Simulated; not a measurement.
# AlP (singlet): one geometry, many settings at distance Al1–P2 = 1.903 Å

What do other methods and options give for AlP (singlet) at this geometry, and how long do they take?

Program: an electronic-structure code, Gaussian basis. Level of theory: the settings change from run to run. These are calculated values, not measurements.

22 further runs of the same task are left out: 16 that didn't finish, 6 set aside as unsound or not needed.

### 1 The geometry

The geometry derives from a PBE0/def2-TZVP stationary point (not a proven minimum). One bond is set to the value named and the two fragments are kept rigid.

2 atoms, charge 0, spin multiplicity 1.

Atoms are counted from 1 here; the program's logs count them from 0.

Bond lengths: Al1–P2 1.903 Å.

### 2 MP2 on RHF/cc-pVDZ

in.yaml

```yaml
crystal:
  periodic: [false, false, false]
  atoms:
    - {symbol: Al, position_ang: [0.000000, 0.000000, 0.000000]}
    - {symbol: P, position_ang: [0.000000, 0.000000, 1.903000]}
basis:
  gaussian: {orbitals: cc-pVDZ, point_charges: [{charge: 0.50, position_ang: [2.615, -0.791, 0.789]}]}
magnetization: {spin_polarized: false}
correlation: {method: mp2, electrons: all}
```

The run is started by

```sh
$ dft run in.yaml --threads 1 --pin off --events-out ev --progress --plain --max-ram 2393MiB
```

Standard output:

```text
Functional definition: HF
  name "HF"
  cite "Fock, Z. Phys. 61, 126 (1930) doi:10.1007/BF01340294"
  parent pbe
  exchange = exact_x
  correlation = 0
374 factors; integrals over basis functions are off by at most 9.2e-4 eV
mean field evaluation 1: about -15849.9141 eV, gradient 1.7e1 eV
mean field evaluation 2: about -15849.9202 eV, gradient 1.7e1 eV
mean field evaluation 4: about -15851.4441 eV, gradient 8.6e-1 eV
mean field evaluation 8: about -15851.4653 eV, gradient 2.8e-1 eV
mean field evaluation 16: about -15850.7152 eV, gradient 6.9e0 eV
mean field evaluation 32: about -15849.9849 eV, gradient 2.0e0 eV
mean field -15851.47965780 eV, -582.5311329054 hartree, gradient 2.5e-6 eV, S^2 0.000000; 8 other end points of the search recorded, 0 dependent functions left out; unrestricted orbitals would lower it
mean field evaluation 64: about -15852.5478 eV, gradient 4.5e-1 eV
unrestricted determinant -15852.56202391 eV, -582.5709091262 hartree, S^2 1.0440
reference -15851.47965780 eV, -582.5311329054 hartree; 14, 14 occupied and 22, 22 virtual orbitals, 374 factors
second order -5.12132352 eV of doubles, -0.00000000 eV of singles
Total energy: -15856.60098132 eV, -582.7193380734 hartree
```

Wall time 0.51 s (1 thread of Arm Neoverse V2, shared host).

### 3 CASCI(4,6)/6-31G

in.yaml

```yaml
crystal:
  periodic: [false, false, false]
  atoms:
    - {symbol: Al, position_ang: [0.000000, 0.000000, 0.000000]}
    - {symbol: P, position_ang: [0.000000, 0.000000, 1.903000]}
basis:
  gaussian: {orbitals: 6-31G, fitting: {mean_field: def2-universal-jkfit}}
hamiltonian: {pseudopotentials: {relativity: scalar}}
correlation: {active_space: {window: {electrons: 4, orbitals: 6}, fixed_orbitals: true}}
accuracy: high
scf: {lower_state_search: full}
output: {forces: true}
```

Launched as before.

Standard output, shortened:

```text
Functional definition: HF
  name "HF"
  cite "Fock, Z. Phys. 61, 126 (1930) doi:10.1007/BF01340294"
  parent pbe
[...]
256 factors; integrals over basis functions are off by at most 3.7e-4 eV
[...]
mean field -15879.82118584 eV, -583.5726648502 hartree, gradient 9.8e-9 eV, S^2 0.000000; 7 other end points of the search recorded, 0 dependent functions left out
reference -15879.82118584 eV, -583.5726648502 hartree; 14, 14 occupied and 12, 12 virtual orbitals, 256 factors
state -15880.40989753 eV, -583.5942996060 hartree
[...]
Total energy: -15880.40989753 eV, -583.5942996060 hartree
Relativity: scalar
Atom 0 at     0.000000     0.000000     0.000000 Å, force    -0.000000    -0.000000    -7.254647 eV/Å
Atom 1 at     0.000000     0.000000     1.903000 Å, force     0.000000     0.000000     7.254647 eV/Å
Dipole moment:     0.000000     0.000000    -0.820772 e Å
```

Run time: 0.24 s. Hardware: 1 thread of Arm Neoverse V2, shared host.

From the report: 57 determinants; active occupations 1.94, 1.94, 0.04, 0.04, 0.04, 0.00.

### 4 MRCISD+Q(relaxed)(6,3)/6-31G

in.yaml

```yaml
crystal:
  periodic: [false, false, false]
  atoms:
    - {symbol: Al, position_ang: [0.000000, 0.000000, 0.000000]}
    - {symbol: P, position_ang: [0.000000, 0.000000, 1.903000]}
basis:
  gaussian: {orbitals: 6-31G, point_charges: [{charge: -1.00, position_ang: [3.063, -0.379, -0.077]}]}
correlation: {method: fic_mrcisd_q_relaxed, electrons: all, active_space: {window: {electrons: 6, orbitals: 3}}}
accuracy: high
```

Same command.

Standard output, shortened:

```text
Functional definition: HF
  name "HF"
  cite "Fock, Z. Phys. 61, 126 (1930) doi:10.1007/BF01340294"
  parent pbe
[...]
517 factors; integrals over basis functions are off by at most 3.9e-9 eV
[...]
mean field -15850.08184241 eV, -582.4797641371 hartree, gradient 1.9e-8 eV, S^2 0.000000; 9 other end points of the search recorded, 0 dependent functions left out; unrestricted orbitals would lower it
reference -15850.08184241 eV, -582.4797641371 hartree; 14, 14 occupied and 12, 12 virtual orbitals, 517 factors
state -15850.08184241 eV, -582.4797641371 hartree
contracted CI cycle   1: correlation 0.00000000 eV, 0.0000000000 hartree, residual 1.14e1 eV
contracted CI cycle   2: correlation -2.57976471 eV, -0.0948046045 hartree, residual 2.94e0 eV
contracted CI cycle   3: correlation -2.86523628 eV, -0.1052954913 hartree, residual 1.43e0 eV
contracted CI cycle   4: correlation -2.94340404 eV, -0.1081681032 hartree, residual 7.55e-1 eV
[...]
contracted CI cycle  14: correlation -2.96816036 eV, -0.1090778815 hartree, residual 4.11e-4 eV
contracted CI cycle  15: correlation -2.96816037 eV, -0.1090778816 hartree, residual 3.08e-4 eV
contracted CI cycle  16: correlation -2.96816037 eV, -0.1090778817 hartree, residual 2.02e-4 eV
contracted CI cycle  17: correlation -2.96816037 eV, -0.1090778817 hartree, residual 8.34e-5 eV
contracted CI cycle  18: correlation -2.96816037 eV, -0.1090778818 hartree, residual 3.92e-5 eV
contracted CI cycle  19: correlation -2.96816037 eV, -0.1090778818 hartree, residual 1.82e-5 eV
contracted CI cycle  20: correlation -2.96816037 eV, -0.1090778818 hartree, residual 7.67e-6 eV
contracted CI cycle  21: correlation -2.96816037 eV, -0.1090778818 hartree, residual 3.18e-6 eV
contracted CI cycle  22: correlation -2.96816037 eV, -0.1090778818 hartree, residual 1.30e-6 eV
state -15850.08184241 eV, -582.4797641371 hartree; corrected -15853.59988627 eV, -582.6090498643 hartree
WARN: 3 active orbitals are nearly empty or full. The corrections depend on them more than the energy does, and are more stable in an active space without them
Total energy: -15853.59988627 eV, -582.6090498643 hartree
```

It took 1.1 s on 1 thread of Arm Neoverse V2, shared host.

From the report: 1 determinant; active occupations 2.00, 2.00, 2.00. The report marks this result as in doubt.

### 5 CCSDT(Q)/B on RHF/def2-SVP

in.yaml

```yaml
crystal:
  periodic: [false, false, false]
  atoms:
    - {symbol: Al, position_ang: [0.000000, 0.000000, 0.000000]}
    - {symbol: P, position_ang: [0.000000, 0.000000, 1.903000]}
basis:
  gaussian: {orbitals: def2-SVP}
magnetization: {spin_polarized: false}
correlation: {method: ccsdt_q_b, electrons: outside_noble_gas, diis_vectors: 4}
```

Same command.

Standard output, shortened:

```text
Functional definition: HF
  name "HF"
  cite "Fock, Z. Phys. 61, 126 (1930) doi:10.1007/BF01340294"
  parent pbe
[...]
527 factors; integrals over basis functions are off by at most 1.3e-7 eV
[...]
mean field -15845.85332200 eV, -582.3243688785 hartree, gradient 1.3e-6 eV, S^2 0.000000; 8 other end points of the search recorded, 0 dependent functions left out; unrestricted orbitals would lower it
[...]
determinant -15845.85332200 eV, -582.3243688785 hartree, with singles and doubles -15851.16388658 eV, -582.5195285270 hartree
determinant -15844.67286837 eV, -582.2809880077 hartree, with singles and doubles -15849.23613261 eV, -582.4486848752 hartree
unrestricted determinant -15847.04506541 eV, -582.3681646410 hartree, S^2 1.0434
10 core orbitals not correlated: weight in the atoms' cores, before any rotation towards them, 1.000 or more for the frozen orbitals, at most 0.000 for the correlated occupied ones
reference -15845.85332200 eV, -582.3243688785 hartree; 4, 4 occupied and 22, 22 virtual orbitals, 527 factors
second order -4.85010911 eV of doubles, -0.00000000 eV of singles
cycle   1  -4.91842249 eV  change   -6.8e-2 eV  update   1.4e-1
[...]
cycle  21  -5.71778421 eV  change    1.2e-7 eV  update   4.7e-7
perturbative correction -0.03692202 eV, -0.0013568590 hartree
Total energy: -15851.60802823 eV, -582.5358504317 hartree
```

It took 2.8 s on 1 thread of Arm Neoverse V2, shared host.

From the report: correlation -5.7547 eV; T1 0.034; largest double amplitude 0.22.

### 6 NEVPT2(6,7)/6-31G

in.yaml

```yaml
crystal:
  periodic: [false, false, false]
  atoms:
    - {symbol: Al, position_ang: [0.000000, 0.000000, 0.000000]}
    - {symbol: P, position_ang: [0.000000, 0.000000, 1.903000]}
basis:
  gaussian: {orbitals: 6-31G}
correlation: {method: sc_nevpt2, electrons: outside_noble_gas, active_space: {window: {electrons: 6, orbitals: 7}}}
output: {forces: true}
```

Launched as before.

Standard output, shortened:

```text
Functional definition: HF
  name "HF"
  cite "Fock, Z. Phys. 61, 126 (1930) doi:10.1007/BF01340294"
  parent pbe
[...]
278 factors; integrals over basis functions are off by at most 1.1e-4 eV
[...]
mean field -15849.08722418 eV, -582.4432125916 hartree, gradient 2.1e-6 eV, S^2 0.000000; 7 other end points of the search recorded, 0 dependent functions left out; unrestricted orbitals would lower it
reference -15849.08722418 eV, -582.4432125916 hartree; 14, 14 occupied and 12, 12 virtual orbitals, 278 factors
state -15851.84601872 eV, -582.5445964209 hartree
state -15851.84601872 eV, -582.5445964209 hartree; corrected -15852.59443766 eV, -582.5721003095 hartree
[...]
Total energy: -15852.59443766 eV, -582.5721003095 hartree
Atom 0 at     0.000000     0.000000     0.000000 Å, force    -0.000000    -0.000000    -6.983557 eV/Å
Atom 1 at     0.000000     0.000000     1.903000 Å, force     0.000000     0.000000     6.983557 eV/Å
Dipole moment:    -0.000000    -0.000000    -0.562882 e Å
```

Wall time 1.4 s (1 thread of Arm Neoverse V2, shared host).

From the report: 321 determinants; active occupations 1.91, 1.91, 1.83, 0.17, 0.09, 0.09, 0.00.

### 7 HF/cc-pVTZ

in.yaml

```yaml
crystal:
  periodic: [false, false, false]
  atoms:
    - {symbol: Al, position_ang: [0.000000, 0.000000, 0.000000]}
    - {symbol: P, position_ang: [0.000000, 0.000000, 1.903000]}
basis:
  gaussian: {orbitals: cc-pVTZ, point_charges: [{charge: 1.00, position_ang: [4.717, -0.760, -0.398]}]}
magnetization: {spin_polarized: false}
hamiltonian: {xc: hf}
accuracy: high
output: {forces: true, orbitals: {seedname: orbitals}}
```

Launched as before.

Standard output, shortened:

```text
Functional definition: HF
  name "HF"
  cite "Fock, Z. Phys. 61, 126 (1930) doi:10.1007/BF01340294"
  parent pbe
[...]
924 factors; integrals over basis functions are off by at most 3.6e-9 eV
[...]
mean field -15851.73045019 eV, -582.5403493557 hartree, gradient 2.5e-8 eV, S^2 0.000000; 1 other end points of the search recorded, 0 dependent functions left out
[...]
reference -15851.73045019 eV, -582.5403493557 hartree; 14, 14 occupied and 54, 54 virtual orbitals, 924 factors
Total energy: -15851.73045019 eV, -582.5403493557 hartree
Atom 0 at     0.000000     0.000000     0.000000 Å, force    -0.150473     0.024244    -5.687297 eV/Å
Atom 1 at     0.000000     0.000000     1.903000 Å, force     0.269711    -0.043456     5.568426 eV/Å
Dipole moment:    -0.589468     0.094975    -0.627726 e Å
```

Wall time 2 s (1 thread of Arm Neoverse V2, shared host).

### 8 HF/6-31G

in.yaml

```yaml
crystal:
  periodic: [false, false, false]
  atoms:
    - {symbol: Al, position_ang: [0.000000, 0.000000, 0.000000]}
    - {symbol: P, position_ang: [0.000000, 0.000000, 1.903000]}
basis:
  gaussian: {orbitals: 6-31G}
magnetization: {spin_polarized: true, initial_magnetization: 0}
hamiltonian: {xc: hf, pseudopotentials: {relativity: none}}
output: {orbitals: {seedname: orbitals}}
```

Launched as before.

Standard output, shortened:

```text
Functional definition: HF
  name "HF"
  cite "Fock, Z. Phys. 61, 126 (1930) doi:10.1007/BF01340294"
  parent pbe
[...]
278 factors; integrals over basis functions are off by at most 1.1e-4 eV
[...]
mean field -15850.04578250 eV, -582.4784389600 hartree, gradient 1.1e-5 eV, S^2 1.097518; 13 other end points of the search recorded, 0 dependent functions left out
reference -15850.04578250 eV, -582.4784389600 hartree; 14, 14 occupied and 12, 12 virtual orbitals, 278 factors
Total energy: -15850.04578250 eV, -582.4784389600 hartree
```

Wall time 0.63 s (1 thread of Arm Neoverse V2, shared host).

From the report: ⟨S²⟩ of the determinant 1.098 (pure singlet: 0.00). The determinant is far from a pure spin state, so its energy mixes those of several spin states (harmless only where they are near-degenerate, as at dissociation).

### 9 CASSCF(4,7)/cc-pVDZ

in.yaml

```yaml
crystal:
  periodic: [false, false, false]
  atoms:
    - {symbol: Al, position_ang: [0.000000, 0.000000, 0.000000]}
    - {symbol: P, position_ang: [0.000000, 0.000000, 1.903000]}
basis:
  gaussian: {orbitals: cc-pVDZ}
correlation: {active_space: {window: {electrons: 4, orbitals: 7}, states: [{multiplicity: 1, weights: [1, 1, 0.5, 1]}]}}
accuracy: high
```

Launched as before.

Standard output, shortened:

```text
Functional definition: HF
  name "HF"
  cite "Fock, Z. Phys. 61, 126 (1930) doi:10.1007/BF01340294"
  parent pbe
[...]
694 factors; integrals over basis functions are off by at most 3.6e-9 eV
[...]
mean field -15850.99027107 eV, -582.5131482747 hartree, gradient 3.3e-8 eV, S^2 0.000000; 7 other end points of the search recorded, 0 dependent functions left out
reference -15850.99027107 eV, -582.5131482747 hartree; 14, 14 occupied and 22, 22 virtual orbitals, 694 factors
state -15852.37025651 eV, -582.5638618041 hartree
state -15852.31803718 eV, -582.5619427794 hartree
state -15851.13155953 eV, -582.5183405298 hartree
state -15851.11519580 eV, -582.5177391738 hartree
the orbitals are reached from a further start. From the first start the search ends at -15851.79940766 eV, -582.5428834959 hartree
Total energy: -15851.81979121 eV, -582.5436325778 hartree
```

Run time: 5.5 s. Hardware: 1 thread of Arm Neoverse V2, shared host.

From the report: 441 determinants; active occupations (of the averaged states) 1.36, 1.26, 1.23, 0.06, 0.06, 0.02, 0.00.

### 10 CASSCF(2,10)/6-31G

in.yaml

```yaml
crystal:
  periodic: [false, false, false]
  atoms:
    - {symbol: Al, position_ang: [0.000000, 0.000000, 0.000000]}
    - {symbol: P, position_ang: [0.000000, 0.000000, 1.903000]}
basis:
  gaussian: {orbitals: 6-31G}
correlation: {active_space: {window: {electrons: 2, orbitals: 10}}}
accuracy: high
scf: {lower_state_search: light}
```

Same command.

Standard output:

```text
Functional definition: HF
  name "HF"
  cite "Fock, Z. Phys. 61, 126 (1930) doi:10.1007/BF01340294"
  parent pbe
  exchange = exact_x
  correlation = 0
517 factors; integrals over basis functions are off by at most 3.9e-9 eV
mean field evaluation 1: about -15846.9169 eV, gradient 2.0e1 eV
mean field evaluation 2: about -15846.9231 eV, gradient 2.0e1 eV
mean field evaluation 4: about -15849.0816 eV, gradient 8.5e-1 eV
mean field evaluation 8: about -15849.0874 eV, gradient 5.7e-4 eV
mean field evaluation 16: about -15847.7535 eV, gradient 1.0e-1 eV
mean field evaluation 32: about -15849.0868 eV, gradient 7.8e-2 eV
mean field -15849.08736363 eV, -582.4432177160 hartree, gradient 3.3e-8 eV, S^2 0.000000; 7 other end points of the search recorded, 0 dependent functions left out
reference -15849.08736363 eV, -582.4432177160 hartree; 14, 14 occupied and 12, 12 virtual orbitals, 517 factors
state -15850.15191164 eV, -582.4823391339 hartree
the orbitals are reached from a further start. From the first start the search ends at -15850.15187793 eV, -582.4823378953 hartree
Total energy: -15850.15191164 eV, -582.4823391339 hartree
```

Run time: 11 s. Hardware: 1 thread of Arm Neoverse V2, shared host.

From the report: 100 determinants; active occupations 1.80, 0.18, 0.01, 0.01, 0.00, 0.00, 0.00, 0.00, 0.00, 0.00.

### 11 The runs in one table

Where basis and cores are those of an earlier FCI/6-31G run (-15852.7999 eV), and the state is the same kind, the miss against it is given. † marks a result that the program doubts.

```
                                                 level         correlated  functions  energy (eV)  from FCI (meV)    time
            MP2 on RHF/cc-pVDZ (beside a point charge)                all         36  -15856.6010                  0.51 s
                     CASCI(4,6)/6-31G (relativity set)                            26  -15880.4099                  0.24 s
MRCISD+Q(relaxed)(6,3)/6-31G (beside a point charge) †                all         26  -15853.5999                   1.1 s
                            CCSDT(Q)/B on RHF/def2-SVP  outside noble gas         36  -15851.6080                   2.8 s
                                     NEVPT2(6,7)/6-31G  outside noble gas         26  -15852.5944           205.5   1.4 s
                    HF/cc-pVTZ (beside a point charge)                            68  -15851.7305                     2 s
                                              HF/6-31G                            26  -15850.0458                  0.63 s
          CASSCF(4,7)/cc-pVDZ (mean of several states)                            36  -15851.8198                   5.5 s
                                    CASSCF(2,10)/6-31G                            26  -15850.1519          2648.0    11 s
```

### 12 Results

| quantity | value |
| --- | --- |
| runs | 9 |
| quickest | CASCI(4,6)/6-31G (relativity set), 0.24 s |
| slowest | CASSCF(2,10)/6-31G, 11 s |

In words: Total energies in different bases, with other cores or another treatment of relativity can't be set against each other. CASSCF(2,10)/6-31G took 46 times as long as CASCI(4,6)/6-31G (relativity set); the jobs differ in more than the method. Hartree-Fock, CASSCF and CASCI lack dynamic correlation by design.
